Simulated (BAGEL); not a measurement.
# C5H10 (1,1-dimethylcyclopropane) at HF/6-31G(d) (density fitting with cc-pvqz-jkfit, spherical functions)

Aim: the vertical ionisation energy of C5H10 (1,1-dimethylcyclopropane) at HF/6-31G* (density fitting with cc-pvqz-jkfit, spherical functions), from 2 runs. 

The results are computed with BAGEL 1.2.2.

2 further runs of the same task are left out: 2 set aside as unsound or not needed. Runs told in other sessions of the task aren't counted.

**Experimental background.**

From NIST CCCBDB, for the gas: dipole moment 0.14 D.

The runs below are set against these values where they give the same quantity.

**1. The structure to begin with**

C5H10: 15 atoms, total charge 0, spin state singlet. As SMILES, `CC1(C)CC1`. The shape is that of a PBE0-D4/def2-TZVP optimisation.

Bond lengths: C1–C2 1.505 Å, C2–C3 1.505 Å, C2–C4 1.499 Å, C2–C5 1.499 Å, C4–C5 1.503 Å, C1–H6 1.093 Å, C1–H7 1.094 Å, C1–H8 1.094 Å, C3–H9 1.094 Å, C3–H10 1.093 Å, C3–H11 1.094 Å, C4–H12 1.084 Å, C4–H13 1.084 Å, C5–H14 1.084 Å, C5–H15 1.084 Å. Some angles: C1–C2–C3 114.7°, C1–C2–C4 117.8°, C1–C2–C5 117.8°, C3–C2–C4 117.8°, C3–C2–C5 117.8°, C4–C2–C5 60.2°, C2–C4–C5 59.9°, C2–C5–C4 59.9°, C2–C1–H6 111.3°, C2–C1–H7 111.0°.

**2. The energy at HF/6-31G(d) (density fitting with cc-pvqz-jkfit, spherical functions)**

The input, hf.json:

```json
{ "bagel" : [

{
  "title" : "molecule",
  "basis" : "6-31gs.json",
  "df_basis" : "cc-pvqz-jkfit",
  "angstrom" : true,
  "geometry" : [
    { "atom" : "C", "xyz" : [      -1.132900,      -0.843560,      -0.636260 ] },
    { "atom" : "C", "xyz" : [       0.010570,      -0.058040,      -0.051870 ] },
    { "atom" : "C", "xyz" : [       1.372600,      -0.472900,      -0.540570 ] },
    { "atom" : "C", "xyz" : [      -0.112240,       0.405290,       1.368040 ] },
    { "atom" : "C", "xyz" : [      -0.215430,       1.394290,       0.240680 ] },
    { "atom" : "H", "xyz" : [      -2.092590,      -0.497540,      -0.245300 ] },
    { "atom" : "H", "xyz" : [      -1.160010,      -0.745320,      -1.725980 ] },
    { "atom" : "H", "xyz" : [      -1.039000,      -1.908050,      -0.399820 ] },
    { "atom" : "H", "xyz" : [       1.572780,      -1.521870,      -0.300840 ] },
    { "atom" : "H", "xyz" : [       2.159350,       0.130900,      -0.082280 ] },
    { "atom" : "H", "xyz" : [       1.451680,      -0.358170,      -1.626140 ] },
    { "atom" : "H", "xyz" : [      -1.017640,       0.157450,       1.909590 ] },
    { "atom" : "H", "xyz" : [       0.783030,       0.423880,       1.978450 ] },
    { "atom" : "H", "xyz" : [       0.610250,       2.079970,       0.090560 ] },
    { "atom" : "H", "xyz" : [      -1.190440,       1.813660,       0.021750 ] }
  ]
},

{ "title" : "hf" },

{ "title" : "print", "file" : "orbitals.molden", "orbitals" : true }

]}
```

The basis set 6-31G* is read from a file made from the Basis Set Exchange's data (not shown).

Launch:

```console
$ BAGEL_NUM_THREADS=1 BAGEL hf.json > hf.out
```

Log:

```text
* using 1 threads per process

  ===============================================================
  ===============================================================

  *** Geometry ***

  { "atom" : "C", "xyz" : [     -2.140871,     -1.594097,     -1.202357 ] },
  { "atom" : "C", "xyz" : [      0.019974,     -0.109680,     -0.098020 ] },
  { "atom" : "C", "xyz" : [      2.593838,     -0.893651,     -1.021529 ] },
  { "atom" : "C", "xyz" : [     -0.212103,      0.765887,      2.585221 ] },
  { "atom" : "C", "xyz" : [     -0.407104,      2.634826,      0.454819 ] },
  { "atom" : "H", "xyz" : [     -3.954422,     -0.940214,     -0.463550 ] },
  { "atom" : "H", "xyz" : [     -2.192101,     -1.408451,     -3.261629 ] },
  { "atom" : "H", "xyz" : [     -1.963425,     -3.605692,     -0.755550 ] },
  { "atom" : "H", "xyz" : [      2.972123,     -2.875917,     -0.568505 ] },
  { "atom" : "H", "xyz" : [      4.080580,      0.247365,     -0.155487 ] },
  { "atom" : "H", "xyz" : [      2.743278,     -0.676843,     -3.072959 ] },
  { "atom" : "H", "xyz" : [     -1.923061,      0.297537,      3.608602 ] },
  { "atom" : "H", "xyz" : [      1.479712,      0.801017,      3.738729 ] },
  { "atom" : "H", "xyz" : [      1.153205,      3.930574,      0.171134 ] },
  { "atom" : "H", "xyz" : [     -2.249606,      3.427321,      0.041102 ] },

  Number of auxiliary basis functions:     1040

  Since a DF basis is specified, we compute 2- and 3-index integrals:
    o Being stored without compression. Storage requirement is 0.067 GB

  Number of basis functions:       90
  Number of electrons      :       40

    * METHOD: MOLECULE                             1.60

  *** RHF ***

  === Nuclear Repulsion ===
   185.3266091729

      * DIIS with orbital gradients will be used.

  === RHF iteration (6-31gs.json) ===
      0       -194.98460313          0.01503179           0.23
      1       -195.11274710          0.00526299           0.23
      2       -195.12930259          0.00191643           0.23
      3       -195.13122992          0.00026368           0.22
      4       -195.13127653          0.00005792           0.21
      5       -195.13127878          0.00000783           0.22
      6       -195.13127883          0.00000335           0.22
      7       -195.13127883          0.00000067           0.22
      8       -195.13127884          0.00000015           0.22
      9       -195.13127884          0.00000004           0.22
     10       -195.13127884          0.00000001           0.22
     11       -195.13127884          0.00000001           0.22
    * SCF iteration converged.

    * Permanent dipole moment:
           (   -0.005030,     0.027628,     0.024692) a.u.

    * METHOD: HF                                   3.11

    * METHOD: PRINT                                0.02

  ===============================================================
```

Wall time 5.1 s (1 thread of Arm Neoverse V1, shared host); peak memory 0.23 GiB.

**3. The doublet cation**

The input, job.json:

```json
{ "bagel" : [

{
  "title" : "molecule",
  "basis" : "6-31gs.json",
  "df_basis" : "cc-pvqz-jkfit",
  "angstrom" : "true",
  "geometry" : [
    { "atom" : "C", "xyz" : [   -1.132900,   -0.843560,   -0.636260 ] },
    { "atom" : "C", "xyz" : [    0.010570,   -0.058040,   -0.051870 ] },
    { "atom" : "C", "xyz" : [    1.372600,   -0.472900,   -0.540570 ] },
    { "atom" : "C", "xyz" : [   -0.112240,    0.405290,    1.368040 ] },
    { "atom" : "C", "xyz" : [   -0.215430,    1.394290,    0.240680 ] },
    { "atom" : "H", "xyz" : [   -2.092590,   -0.497540,   -0.245300 ] },
    { "atom" : "H", "xyz" : [   -1.160010,   -0.745320,   -1.725980 ] },
    { "atom" : "H", "xyz" : [   -1.039000,   -1.908050,   -0.399820 ] },
    { "atom" : "H", "xyz" : [    1.572780,   -1.521870,   -0.300840 ] },
    { "atom" : "H", "xyz" : [    2.159350,    0.130900,   -0.082280 ] },
    { "atom" : "H", "xyz" : [    1.451680,   -0.358170,   -1.626140 ] },
    { "atom" : "H", "xyz" : [   -1.017640,    0.157450,    1.909590 ] },
    { "atom" : "H", "xyz" : [    0.783030,    0.423880,    1.978450 ] },
    { "atom" : "H", "xyz" : [    0.610250,    2.079970,    0.090560 ] },
    { "atom" : "H", "xyz" : [   -1.190440,    1.813660,    0.021750 ] }
  ]
},
{
  "title" : "uhf",
  "charge" : 1,
  "nopen" : 1
},
{
  "title" : "print",
  "file" : "orbitals.molden",
  "orbitals" : "true"
}

]}
```

The basis set 6-31G* is read from a file made from the Basis Set Exchange's data (not shown).

Launch:

```console
$ BAGEL_NUM_THREADS=1 BAGEL job.json > job.out
```

Log:

```text
* using 1 threads per process

  ===============================================================
  ===============================================================

  *** Geometry ***

  { "atom" : "C", "xyz" : [     -2.140871,     -1.594097,     -1.202357 ] },
  { "atom" : "C", "xyz" : [      0.019974,     -0.109680,     -0.098020 ] },
  { "atom" : "C", "xyz" : [      2.593838,     -0.893651,     -1.021529 ] },
  { "atom" : "C", "xyz" : [     -0.212103,      0.765887,      2.585221 ] },
  { "atom" : "C", "xyz" : [     -0.407104,      2.634826,      0.454819 ] },
  { "atom" : "H", "xyz" : [     -3.954422,     -0.940214,     -0.463550 ] },
  { "atom" : "H", "xyz" : [     -2.192101,     -1.408451,     -3.261629 ] },
  { "atom" : "H", "xyz" : [     -1.963425,     -3.605692,     -0.755550 ] },
  { "atom" : "H", "xyz" : [      2.972123,     -2.875917,     -0.568505 ] },
  { "atom" : "H", "xyz" : [      4.080580,      0.247365,     -0.155487 ] },
  { "atom" : "H", "xyz" : [      2.743278,     -0.676843,     -3.072959 ] },
  { "atom" : "H", "xyz" : [     -1.923061,      0.297537,      3.608602 ] },
  { "atom" : "H", "xyz" : [      1.479712,      0.801017,      3.738729 ] },
  { "atom" : "H", "xyz" : [      1.153205,      3.930574,      0.171134 ] },
  { "atom" : "H", "xyz" : [     -2.249606,      3.427321,      0.041102 ] },

  Number of auxiliary basis functions:     1040

  Since a DF basis is specified, we compute 2- and 3-index integrals:
    o Being stored without compression. Storage requirement is 0.067 GB

  Number of basis functions:       90
  Number of electrons      :       40

    * METHOD: MOLECULE                             1.61

  *** Open-shell HF ***

  === Nuclear Repulsion ===
   185.3266091729

      * DIIS with orbital gradients will be used.

  === UHF iteration (6-31gs.json) ===
      0       -194.67542288          0.02496820           0.46
      1       -194.78794807          0.00716897           0.45
      2       -194.79887009          0.00264502           0.44
      3       -194.80081027          0.00120202           0.48
      4       -194.80143839          0.00040802           0.46
      5       -194.80155887          0.00016488           0.44
      6       -194.80158307          0.00002179           0.47
      7       -194.80158422          0.00000903           0.46
      8       -194.80158456          0.00000403           0.44
      9       -194.80158470          0.00000159           0.46
     10       -194.80158473          0.00000057           0.48
     11       -194.80158474          0.00000024           0.48
     12       -194.80158474          0.00000017           0.46
     13       -194.80158474          0.00000015           0.46
     14       -194.80158474          0.00000015           0.45
     15       -194.80158474          0.00000015           0.47
     16       -194.80158474          0.00000014           0.44
     17       -194.80158474          0.00000011           0.45
     18       -194.80158474          0.00000005           0.45
     19       -194.80158474          0.00000003           0.43
     20       -194.80158474          0.00000001           0.45
     21       -194.80158474          0.00000000           0.44
    * SCF iteration converged.

    * S^2 (UHF) is 0.7578

    * Permanent dipole moment:
           (    0.058721,    -0.322485,    -0.288483) a.u.

    * METHOD: UHF                                 10.51

    * METHOD: PRINT                                0.02

  ===============================================================
```

Wall time 12 s (1 thread of Arm Neoverse V1, shared host); peak memory 0.23 GiB.

**4. Summary of results**

At HF/6-31G* (density fitting with cc-pvqz-jkfit, spherical functions):

| quantity | value |
| --- | --- |
| singlet C5H10: total energy | -195.13128 Eh |
| singlet C5H10: dipole moment | 0.10 D |
| singlet C5H10: HOMO energy | -10.51 eV |
| singlet C5H10: LUMO energy | 6.22 eV |
| singlet C5H10: HOMO–LUMO gap | 16.73 eV |
| doublet cation: total energy | -194.80158 Eh |
| doublet cation: ⟨S²⟩ | 0.758 |
| vertical ionisation energy (to the doublet cation) | 8.971 eV |

**Reading.** The vertical ionisation energy comes to 8.97 eV (866 kJ/mol). The negative HOMO energy of the first species, 10.51 eV, lies 1.54 eV above that difference. At HF/6-31G*: The measured dipole moment is 0.14 D (NIST CCCBDB); the computed value is 0.04 D (32 %) too low.
